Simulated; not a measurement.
# MgNH (triplet): the correlation ladder at angle Mg2–N1–H3 = 107.3°, 6-31G

Aim: climb from Hartree-Fock through coupled cluster and multireference methods for MgNH (triplet) at one geometry and basis, and see what each rung misses.

Computed with an electronic-structure code, Gaussian basis. Level: 6-31G, core rule «outside noble gas», up to 6 orbitals frozen.

To be run: UHF; CCSD(T) on ROHF; CCSD(T) on UHF; BCCD(T) on ROHF; CISD; CCSDT(Q) on ROHF; CCSDT(Q) on UHF; CCSDTQ on ROHF; CCSDTQ on UHF; CASSCF and MRCISD+Q, 4 electrons in 4 orbitals; CASSCF and NEVPT2, 4 electrons in 4 orbitals; Full CI.

23 further runs of the same task are left out: 14 for a known fault of the program, 5 that didn't finish, 4 set aside as unsound or not needed.

## (1) What is computed

The geometry derives from a PBE0/def2-TZVP stationary point (not a proven minimum). One angle is set to the value named; bond lengths are kept.

3 atoms, charge 0, spin multiplicity 3.

Atoms are counted from 1 here; the program's logs count them from 0.

Bond lengths: N1–Mg2 1.882 Å, N1–H3 1.011 Å. Angles: Mg2–N1–H3 107.3°.

In the tables R marks a restricted open-shell determinant and U an unrestricted one; 'pair' is the active space of 4 electrons in 4 orbitals; energies count from the table's Hartree-Fock row.

## (2) UHF

in.yaml reads:

```yaml
crystal:
  periodic: [false, false, false]
  atoms:
    - {symbol: N, position_ang: [-0.704780, 0.000000, 0.915942]}
    - {symbol: Mg, position_ang: [0.410534, 0.000000, -0.599600]}
    - {symbol: H, position_ang: [-0.105544, 0.000000, 1.730213]}
basis:
  gaussian: {orbitals: 6-31G}
magnetization: {spin_polarized: true, initial_magnetization: 2}
hamiltonian: {xc: hf}
output: {orbitals: {seedname: orbitals}}
```

The run is started by

```console
$ dft run in.yaml --threads 1 --pin off --events-out ev --progress --plain --max-ram 2393MiB
```

Standard output:

```text
Functional definition: HF
  name "HF"
  cite "Fock, Z. Phys. 61, 126 (1930) doi:10.1007/BF01340294"
  parent pbe
  exchange = exact_x
  correlation = 0
297 factors; integrals over basis functions are off by at most 2.9e-4 eV
mean field evaluation 1: about -6924.7495 eV, gradient 1.4e1 eV
mean field evaluation 2: about -6924.7997 eV, gradient 1.4e1 eV
mean field evaluation 4: about -6926.2091 eV, gradient 1.7e0 eV
mean field evaluation 8: about -6926.3218 eV, gradient 2.3e-1 eV
mean field evaluation 16: about -6926.3252 eV, gradient 3.0e-5 eV
mean field evaluation 32: about -6925.8185 eV, gradient 3.7e-1 eV
mean field evaluation 64: about -6925.8658 eV, gradient 3.7e-1 eV
mean field -6926.32515840 eV, -254.5377547393 hartree, gradient 1.9e-5 eV, S^2 2.015102; 5 other end points of the search recorded, 0 dependent functions left out
reference -6926.32515840 eV, -254.5377547393 hartree; 11, 9 occupied and 13, 15 virtual orbitals, 297 factors
Total energy: -6926.32515840 eV, -254.5377547393 hartree
```

Run time: 0.3 s. Hardware: 1 thread of Intel Xeon at 2.60GHz, shared host.

From the report: ⟨S²⟩ of the determinant 2.015 (pure triplet: 2.00).

## (3) CCSD(T) on ROHF

Edit in.yaml of step 2 so:

```diff
@@ -8,4 +8,3 @@
   gaussian: {orbitals: 6-31G}
-magnetization: {spin_polarized: true, initial_magnetization: 2}
-hamiltonian: {xc: hf}
-output: {orbitals: {seedname: orbitals}}
+magnetization: {spin_polarized: false, initial_magnetization: 2}
+correlation: {method: ccsd_t, electrons: outside_noble_gas}
```

Same command.

Standard output (excerpt; [...] marks lines left out):

```text
Functional definition: HF
  name "HF"
  cite "Fock, Z. Phys. 61, 126 (1930) doi:10.1007/BF01340294"
  parent pbe
[...]
297 factors; integrals over basis functions are off by at most 2.9e-4 eV
[...]
mean field -6926.25188205 eV, -254.5350618833 hartree, gradient 3.5e-6 eV, S^2 2.000000; 10 other end points of the search recorded, 0 dependent functions left out
[...]
determinant -6926.25188205 eV, -254.5350618833 hartree, with singles and doubles -6929.22598137 eV, -254.6443580172 hartree
determinant -6925.77889225 eV, -254.5176798288 hartree, with singles and doubles -6928.69725011 eV, -254.6249275019 hartree
determinant -6923.28823983 eV, -254.4261500404 hartree, with singles and doubles -6926.90794445 eV, -254.5591717318 hartree
determinant -6922.91721460 eV, -254.4125151146 hartree, with singles and doubles -6926.08855754 eV, -254.5290598181 hartree
determinant -6922.84558716 eV, -254.4098828549 hartree, with singles and doubles -6926.05076127 eV, -254.5276708308 hartree
determinant -6926.25188205 eV, -254.5350618833 hartree, with singles and doubles -6929.23069422 eV, -254.6445312112 hartree
determinant -6925.77889225 eV, -254.5176798288 hartree, with singles and doubles -6928.70254182 eV, -254.6251219686 hartree
6 core orbitals not correlated: weight in the atoms' cores, before any rotation towards them, 1.000 or more for the frozen orbitals, at most 0.000 for the correlated occupied ones
reference -6926.25188205 eV, -254.5350618833 hartree; 5, 3 occupied and 13, 15 virtual orbitals, 297 factors
second order -2.54538000 eV of doubles, -0.02989673 eV of singles
cycle   1  -2.97881276 eV  change   -6.0e-7 eV  update   3.2e-6
perturbative correction -0.06980658 eV, -0.0025653444 hartree
Total energy: -6929.30050139 eV, -254.6470965776 hartree
```

It took 1.3 s on 1 thread of Intel Xeon at 2.60GHz, shared host.

From the report: correlation -3.0486 eV; T1 0.043; largest double amplitude 0.04.

## (4) CCSD(T) on UHF

Edit in.yaml of step 3 so:

```diff
@@ -8,3 +8,3 @@
   gaussian: {orbitals: 6-31G}
-magnetization: {spin_polarized: false, initial_magnetization: 2}
+magnetization: {spin_polarized: true, initial_magnetization: 2}
 correlation: {method: ccsd_t, electrons: outside_noble_gas}
```

Same command.

Standard output (excerpt; [...] marks lines left out):

```text
Functional definition: HF
  name "HF"
  cite "Fock, Z. Phys. 61, 126 (1930) doi:10.1007/BF01340294"
  parent pbe
[...]
297 factors; integrals over basis functions are off by at most 2.9e-4 eV
[...]
mean field -6926.32515840 eV, -254.5377547393 hartree, gradient 3.5e-6 eV, S^2 2.015102; 9 other end points of the search recorded, 0 dependent functions left out
determinant -6926.32515840 eV, -254.5377547393 hartree, with singles and doubles -6929.23237431 eV, -254.6445929536 hartree
determinant -6925.82211393 eV, -254.5192681962 hartree, with singles and doubles -6928.69816270 eV, -254.6249610388 hartree
determinant -6922.97044556 eV, -254.4144713164 hartree, with singles and doubles -6925.97768493 eV, -254.5249853248 hartree
determinant -6922.96879177 eV, -254.4144105409 hartree, with singles and doubles -6926.05527619 eV, -254.5278367513 hartree
determinant -6926.32515840 eV, -254.5377547393 hartree, with singles and doubles -6929.23523998 eV, -254.6446982650 hartree
determinant -6925.82211393 eV, -254.5192681962 hartree, with singles and doubles -6928.70353038 eV, -254.6251582974 hartree
6 core orbitals not correlated: weight in the atoms' cores, before any rotation towards them, 1.000 or more for the frozen orbitals, at most 0.000 for the correlated occupied ones
reference -6926.32515840 eV, -254.5377547393 hartree; 5, 3 occupied and 13, 15 virtual orbitals, 297 factors
second order -2.52904310 eV of doubles, -0.00000000 eV of singles
cycle   1  -2.91008117 eV  change    4.1e-7 eV  update   5.7e-6
perturbative correction -0.06639043 eV, -0.0024398032 hartree
Total energy: -6929.30163000 eV, -254.6471380530 hartree
```

It took 1.2 s on 1 thread of Intel Xeon at 2.60GHz, shared host.

From the report: ⟨S²⟩ of the determinant 2.015 (pure triplet: 2.00); correlation -2.9765 eV; T1 0.032; largest double amplitude 0.04.

## (5) BCCD(T) on ROHF

Edit in.yaml of step 4 so:

```diff
@@ -8,3 +8,3 @@
   gaussian: {orbitals: 6-31G}
-magnetization: {spin_polarized: true, initial_magnetization: 2}
-correlation: {method: ccsd_t, electrons: outside_noble_gas}
+magnetization: {spin_polarized: false, initial_magnetization: 2}
+correlation: {method: bccd_t, electrons: outside_noble_gas}
```

Launched as before.

Standard output (excerpt; [...] marks lines left out):

```text
Functional definition: HF
  name "HF"
  cite "Fock, Z. Phys. 61, 126 (1930) doi:10.1007/BF01340294"
  parent pbe
[...]
297 factors; integrals over basis functions are off by at most 2.9e-4 eV
[...]
mean field -6926.25188205 eV, -254.5350618833 hartree, gradient 3.5e-6 eV, S^2 2.000000; 10 other end points of the search recorded, 0 dependent functions left out
[...]
determinant -6926.25188205 eV, -254.5350618833 hartree, with singles and doubles -6929.22598137 eV, -254.6443580172 hartree
determinant -6925.77889225 eV, -254.5176798288 hartree, with singles and doubles -6928.69725011 eV, -254.6249275019 hartree
determinant -6923.28823983 eV, -254.4261500404 hartree, with singles and doubles -6926.90794445 eV, -254.5591717318 hartree
determinant -6922.91721460 eV, -254.4125151146 hartree, with singles and doubles -6926.08855754 eV, -254.5290598181 hartree
determinant -6922.84558716 eV, -254.4098828549 hartree, with singles and doubles -6926.05076127 eV, -254.5276708308 hartree
determinant -6926.25188205 eV, -254.5350618833 hartree, with singles and doubles -6929.23069422 eV, -254.6445312112 hartree
determinant -6925.77889225 eV, -254.5176798288 hartree, with singles and doubles -6928.70254182 eV, -254.6251219686 hartree
6 core orbitals not correlated: weight in the atoms' cores, before any rotation towards them, 1.000 or more for the frozen orbitals, at most 0.000 for the correlated occupied ones
reference -6926.25188205 eV, -254.5350618833 hartree; 5, 3 occupied and 13, 15 virtual orbitals, 297 factors
second order -2.54538000 eV of doubles, -0.02989673 eV of singles
cycle   1  -2.96640128 eV  change    1.2e-2 eV  update   1.8e-2
[...]
cycle  11  -2.96575545 eV  change   -2.6e-6 eV  update   9.1e-6
perturbative correction -0.08096870 eV, -0.0029755449 hartree
Total energy: -6929.29860620 eV, -254.6470269305 hartree
```

Wall time 1.2 s (1 thread of Intel Xeon at 2.60GHz, shared host).

From the report: correlation -3.0467 eV; largest double amplitude 0.04.

## (6) CISD

Edit in.yaml of step 5 so:

```diff
@@ -9,2 +9,2 @@
 magnetization: {spin_polarized: false, initial_magnetization: 2}
-correlation: {method: bccd_t, electrons: outside_noble_gas}
+correlation: {active_space: {ras: {orbitals: [3, 2, 13], electrons: 8, max_holes: 2, max_particles: 2}, fixed_orbitals: true}}
```

Same command.

Standard output:

```text
Functional definition: HF
  name "HF"
  cite "Fock, Z. Phys. 61, 126 (1930) doi:10.1007/BF01340294"
  parent pbe
  exchange = exact_x
  correlation = 0
297 factors; integrals over basis functions are off by at most 2.9e-4 eV
mean field evaluation 1: about -6924.7827 eV, gradient 1.9e1 eV
mean field evaluation 2: about -6924.8298 eV, gradient 1.9e1 eV
mean field evaluation 4: about -6926.1376 eV, gradient 3.6e0 eV
mean field evaluation 8: about -6926.2517 eV, gradient 1.1e-1 eV
mean field evaluation 16: about -6920.9410 eV, gradient 2.3e1 eV
mean field evaluation 32: about -6926.2519 eV, gradient 1.7e-4 eV
mean field evaluation 64: about -6926.1899 eV, gradient 2.3e0 eV
mean field -6926.25188205 eV, -254.5350618833 hartree, gradient 3.5e-6 eV, S^2 2.000000; 7 other end points of the search recorded, 0 dependent functions left out
reference -6926.25188205 eV, -254.5350618833 hartree; 11, 9 occupied and 13, 15 virtual orbitals, 297 factors
state -6929.10698912 eV, -254.6399851329 hartree
Total energy: -6929.10698912 eV, -254.6399851329 hartree
```

Wall time 0.51 s (1 thread of Intel Xeon at 2.60GHz, shared host).

From the report: 7,600 determinants.

## (7) CCSDT(Q) on ROHF

Edit in.yaml of step 6 so:

```diff
@@ -9,2 +9,2 @@
 magnetization: {spin_polarized: false, initial_magnetization: 2}
-correlation: {active_space: {ras: {orbitals: [3, 2, 13], electrons: 8, max_holes: 2, max_particles: 2}, fixed_orbitals: true}}
+correlation: {method: ccsdt_q, electrons: outside_noble_gas}
```

Launched as before.

Standard output (excerpt; [...] marks lines left out):

```text
Functional definition: HF
  name "HF"
  cite "Fock, Z. Phys. 61, 126 (1930) doi:10.1007/BF01340294"
  parent pbe
[...]
516 factors; integrals over basis functions are off by at most 2.6e-7 eV
[...]
mean field -6926.25208383 eV, -254.5350692983 hartree, gradient 3.5e-6 eV, S^2 2.000000; 10 other end points of the search recorded, 0 dependent functions left out
[...]
determinant -6926.25208383 eV, -254.5350692983 hartree, with singles and doubles -6929.22618205 eV, -254.6443653922 hartree
determinant -6925.77909750 eV, -254.5176873715 hartree, with singles and doubles -6928.69745398 eV, -254.6249349940 hartree
determinant -6923.28845048 eV, -254.4261577816 hartree, with singles and doubles -6926.90816364 eV, -254.5591797868 hartree
determinant -6922.91741527 eV, -254.4125224892 hartree, with singles and doubles -6926.08875380 eV, -254.5290670307 hartree
determinant -6922.84580773 eV, -254.4098909608 hartree, with singles and doubles -6926.05097868 eV, -254.5276788204 hartree
determinant -6926.25208383 eV, -254.5350692983 hartree, with singles and doubles -6929.23089488 eV, -254.6445385855 hartree
determinant -6925.77909750 eV, -254.5176873715 hartree, with singles and doubles -6928.70274578 eV, -254.6251294641 hartree
6 core orbitals not correlated: weight in the atoms' cores, before any rotation towards them, 1.000 or more for the frozen orbitals, at most 0.000 for the correlated occupied ones
reference -6926.25208383 eV, -254.5350692983 hartree; 5, 3 occupied and 13, 15 virtual orbitals, 516 factors
second order -2.54539712 eV of doubles, -0.02989600 eV of singles
cycle   1  -2.75908184 eV  change   -1.8e-1 eV  update   7.4e-2
[...]
cycle  22  -3.06343805 eV  change   -5.4e-7 eV  update   4.3e-7
perturbative correction -0.00744567 eV, -0.0002736234 hartree
Total energy: -6929.32296755 eV, -254.6479221938 hartree
```

It took 3 s on 1 thread of Intel Xeon at 2.60GHz, shared host.

From the report: correlation -3.0709 eV; T1 0.045; largest double amplitude 0.05.

## (8) CCSDT(Q) on UHF

Edit in.yaml of step 7 so:

```diff
@@ -8,3 +8,3 @@
   gaussian: {orbitals: 6-31G}
-magnetization: {spin_polarized: false, initial_magnetization: 2}
+magnetization: {spin_polarized: true, initial_magnetization: 2}
 correlation: {method: ccsdt_q, electrons: outside_noble_gas}
```

Launched as before.

Standard output (excerpt; [...] marks lines left out):

```text
Functional definition: HF
  name "HF"
  cite "Fock, Z. Phys. 61, 126 (1930) doi:10.1007/BF01340294"
  parent pbe
[...]
516 factors; integrals over basis functions are off by at most 2.6e-7 eV
[...]
mean field -6926.32535777 eV, -254.5377620660 hartree, gradient 3.5e-6 eV, S^2 2.015101; 9 other end points of the search recorded, 0 dependent functions left out
determinant -6926.32535777 eV, -254.5377620660 hartree, with singles and doubles -6929.23257484 eV, -254.6446003227 hartree
determinant -6925.82231877 eV, -254.5192757237 hartree, with singles and doubles -6928.69836646 eV, -254.6249685271 hartree
determinant -6922.97066109 eV, -254.4144792370 hartree, with singles and doubles -6925.97790573 eV, -254.5249934391 hartree
determinant -6922.96899099 eV, -254.4144178620 hartree, with singles and doubles -6926.05547451 eV, -254.5278440391 hartree
determinant -6926.32535777 eV, -254.5377620660 hartree, with singles and doubles -6929.23544069 eV, -254.6447056408 hartree
determinant -6925.82231877 eV, -254.5192757237 hartree, with singles and doubles -6928.70373449 eV, -254.6251657985 hartree
6 core orbitals not correlated: weight in the atoms' cores, before any rotation towards them, 1.000 or more for the frozen orbitals, at most 0.000 for the correlated occupied ones
reference -6926.32535777 eV, -254.5377620660 hartree; 5, 3 occupied and 13, 15 virtual orbitals, 516 factors
second order -2.52906098 eV of doubles, -0.00000000 eV of singles
cycle   1  -2.71128355 eV  change   -1.8e-1 eV  update   7.1e-2
[...]
cycle  23  -2.99081527 eV  change   -2.6e-7 eV  update   3.2e-7
perturbative correction -0.00913430 eV, -0.0003356793 hartree
Total energy: -6929.32530734 eV, -254.6480081792 hartree
```

Run time: 3.5 s. Hardware: 1 thread of Intel Xeon at 2.60GHz, shared host.

From the report: ⟨S²⟩ of the determinant 2.015 (pure triplet: 2.00); correlation -2.9999 eV; T1 0.034; largest double amplitude 0.05.

## (9) CCSDTQ on ROHF

Edit in.yaml of step 8 so:

```diff
@@ -8,3 +8,3 @@
   gaussian: {orbitals: 6-31G}
-magnetization: {spin_polarized: true, initial_magnetization: 2}
-correlation: {method: ccsdt_q, electrons: outside_noble_gas}
+magnetization: {spin_polarized: false, initial_magnetization: 2}
+correlation: {method: ccsdtq, electrons: outside_noble_gas}
```

The command is unchanged.

Standard output (excerpt; [...] marks lines left out):

```text
Functional definition: HF
  name "HF"
  cite "Fock, Z. Phys. 61, 126 (1930) doi:10.1007/BF01340294"
  parent pbe
[...]
516 factors; integrals over basis functions are off by at most 2.6e-7 eV
[...]
mean field -6926.25208383 eV, -254.5350692983 hartree, gradient 3.5e-6 eV, S^2 2.000000; 10 other end points of the search recorded, 0 dependent functions left out
[...]
determinant -6926.25208383 eV, -254.5350692983 hartree, with singles and doubles -6929.22618205 eV, -254.6443653922 hartree
determinant -6925.77909750 eV, -254.5176873715 hartree, with singles and doubles -6928.69745398 eV, -254.6249349940 hartree
determinant -6923.28845048 eV, -254.4261577816 hartree, with singles and doubles -6926.90816364 eV, -254.5591797868 hartree
determinant -6922.91741527 eV, -254.4125224892 hartree, with singles and doubles -6926.08875380 eV, -254.5290670307 hartree
determinant -6922.84580773 eV, -254.4098909608 hartree, with singles and doubles -6926.05097868 eV, -254.5276788204 hartree
determinant -6926.25208383 eV, -254.5350692983 hartree, with singles and doubles -6929.23089488 eV, -254.6445385855 hartree
determinant -6925.77909750 eV, -254.5176873715 hartree, with singles and doubles -6928.70274578 eV, -254.6251294641 hartree
6 core orbitals not correlated: weight in the atoms' cores, before any rotation towards them, 1.000 or more for the frozen orbitals, at most 0.000 for the correlated occupied ones
reference -6926.25208383 eV, -254.5350692983 hartree; 5, 3 occupied and 13, 15 virtual orbitals, 516 factors
second order -2.54539712 eV of doubles, -0.02989600 eV of singles
cycle   1  -2.75908184 eV  change   -1.8e-1 eV  update   7.4e-2
[...]
cycle  24  -3.07109809 eV  change   -1.5e-7 eV  update   9.4e-7
Total energy: -6929.32318191 eV, -254.6479300713 hartree
```

It took 27 s on 1 thread of Intel Xeon at 2.60GHz, shared host.

From the report: correlation -3.0711 eV; T1 0.045; largest double amplitude 0.05.

## (10) CCSDTQ on UHF

Edit in.yaml of step 9 so:

```diff
@@ -8,3 +8,3 @@
   gaussian: {orbitals: 6-31G}
-magnetization: {spin_polarized: false, initial_magnetization: 2}
+magnetization: {spin_polarized: true, initial_magnetization: 2}
 correlation: {method: ccsdtq, electrons: outside_noble_gas}
```

The command is unchanged.

Standard output (excerpt; [...] marks lines left out):

```text
Functional definition: HF
  name "HF"
  cite "Fock, Z. Phys. 61, 126 (1930) doi:10.1007/BF01340294"
  parent pbe
[...]
516 factors; integrals over basis functions are off by at most 2.6e-7 eV
[...]
mean field -6926.32535777 eV, -254.5377620660 hartree, gradient 3.5e-6 eV, S^2 2.015101; 9 other end points of the search recorded, 0 dependent functions left out
determinant -6926.32535777 eV, -254.5377620660 hartree, with singles and doubles -6929.23257484 eV, -254.6446003227 hartree
determinant -6925.82231877 eV, -254.5192757237 hartree, with singles and doubles -6928.69836646 eV, -254.6249685271 hartree
determinant -6922.97066109 eV, -254.4144792370 hartree, with singles and doubles -6925.97790573 eV, -254.5249934391 hartree
determinant -6922.96899099 eV, -254.4144178620 hartree, with singles and doubles -6926.05547451 eV, -254.5278440391 hartree
determinant -6926.32535777 eV, -254.5377620660 hartree, with singles and doubles -6929.23544069 eV, -254.6447056408 hartree
determinant -6925.82231877 eV, -254.5192757237 hartree, with singles and doubles -6928.70373449 eV, -254.6251657985 hartree
6 core orbitals not correlated: weight in the atoms' cores, before any rotation towards them, 1.000 or more for the frozen orbitals, at most 0.000 for the correlated occupied ones
reference -6926.32535777 eV, -254.5377620660 hartree; 5, 3 occupied and 13, 15 virtual orbitals, 516 factors
second order -2.52906098 eV of doubles, -0.00000000 eV of singles
cycle   1  -2.71128355 eV  change   -1.8e-1 eV  update   7.1e-2
[...]
cycle  24  -2.99842506 eV  change   -2.4e-7 eV  update   7.9e-7
Total energy: -6929.32378283 eV, -254.6479521546 hartree
```

Wall time 31 s (1 thread of Intel Xeon at 2.60GHz, shared host).

From the report: ⟨S²⟩ of the determinant 2.015 (pure triplet: 2.00); correlation -2.9984 eV; T1 0.033; largest double amplitude 0.05.

[end of part 1 of 2]
